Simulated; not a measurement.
# Surface energy of some transition metals

Method: r²SCAN (plane waves, PAW). References are experimental estimates, drawn mostly from surface tensions of the liquid metals and extrapolated to 0 K. "Average" means over several facets, (100) among them, computed on unreconstructed slabs.

Values in J/m².

```json
[
 {"solid": "fcc Pd (average)", "reference": "2", "r²SCAN": "1.71", "error (%)": "-14.5"},
 {"solid": "bcc Mo (average)", "reference": "2.9", "r²SCAN": "3.24", "error (%)": "+11.7"},
 {"solid": "fcc Au (average)", "reference": "1.5", "r²SCAN": "1.02", "error (%)": "-32"},
 {"solid": "fcc Pt (average)", "reference": "2.49", "r²SCAN": "1.96", "error (%)": "-21"},
 {"solid": "bcc V (average)", "reference": "2.6", "r²SCAN": "2.74", "error (%)": "+5.4"},
 {"solid": "fcc Ag (average)", "reference": "1.25", "r²SCAN": "1.00", "error (%)": "-20"},
 {"solid": "fcc Ir (average)", "reference": "3", "r²SCAN": "2.96", "error (%)": "-1.3"},
 {"solid": "fcc Rh (average)", "reference": "2.7", "r²SCAN": "2.53", "error (%)": "-6.3"},
 {"solid": "fcc Cu (average)", "reference": "1.83", "r²SCAN": "1.72", "error (%)": "-6.0"}
]
```

Over these 9 values the mean error is -9.4 %, the mean absolute error 13.2 % (median 11.7 %), and the worst case fcc Au (average) at -32 %; the value is below the reference in 7 of 9 cases.

The references belong to no single facet, and the extrapolation from the liquid makes them uncertain, so small differences say little about the functional.

Spin–orbit coupling is left out, also for the solids with elements from indium on (fcc Au, fcc Pt, fcc Ir); its size isn't shown.

Differences are worked out from the printed values.

Each level is taken at its own relaxed cell. The program's density-functional and Hartree–Fock values are scalar-relativistic unless marked +SOC, with PAW data made under PBE.

Not in this set, of the transition metals with a reference value in our tables and a result at some level: 4 for a reference of another kind, counted apart (bcc Fe, bcc Nb, fcc Ni, bcc Ta); 1 for sources at odds (bcc W). These can be a level's worst cases. Values held back for tests aren't counted. Layered and molecular crystals are counted apart. The metals Ce to Yb are counted apart.

References as tabulated in Patra et al. (2017), arXiv:1702.08515; Mehl and Papaconstantopoulos (1996), arXiv:mtrl-th/9602003.
